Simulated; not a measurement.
bcc Cs, treated with r²SCAN (plane waves, PAW).

Settings: plane-wave cutoff 560 eV, 14×14×14 k mesh, Fermi–Dirac smearing 0.05 eV, scalar-relativistic PAW data made under PBE.

Pressure at four volumes; x = ln(V/123.732 Å³). One pressure is withheld.

```
V (Å³/atom)        x  P (GPa)
-----------  -------  -------
116.308      -0.0619    0.121
123.732       0.0000   -0.005
128.681       0.0392   -0.072
131.156       0.0583        ?
```

Pass a parabola P(x) through the three rows shown, estimate the bulk modulus and its pressure derivative near zero pressure, and predict the withheld pressure.

Slopes between the rows: (-0.005 − (0.121))/(0.0000 − (-0.0619)) = -2.04 and (-0.072 − (-0.005))/(0.0392 − (0.0000)) = -1.71 GPa. Their difference over the span 0.1011 is c = 0.33/0.1011 = 3.3 GPa, so P(x) = 0.121 + (-2.04)(x − (-0.0619)) + 3.3 (x − (-0.0619))(x − (0.0000)). At the middle row B = −dP/dx = −[-2.04 + 3.3 × 0.0619] = 1.8 GPa, and B′ = dB/dP = 2c/B = 3.7. At x = 0.0583 the parabola gives -0.101 GPa; the run gives -0.101 GPa. The Birch–Murnaghan fit to the energies at all volumes has B0 = 1.8 GPa and B′ = 3.5.

Measured, for comparison: bulk modulus 2.1 GPa (corrected for temperature and zero-point phonon effects, sources range from 2.1 to 2.3; as tabulated in Levämäki et al. (2014), arXiv:1402.3671). Computed less measured: bulk modulus -14 % (-14 % to -22 % over the range).

Spin–orbit coupling is not included.
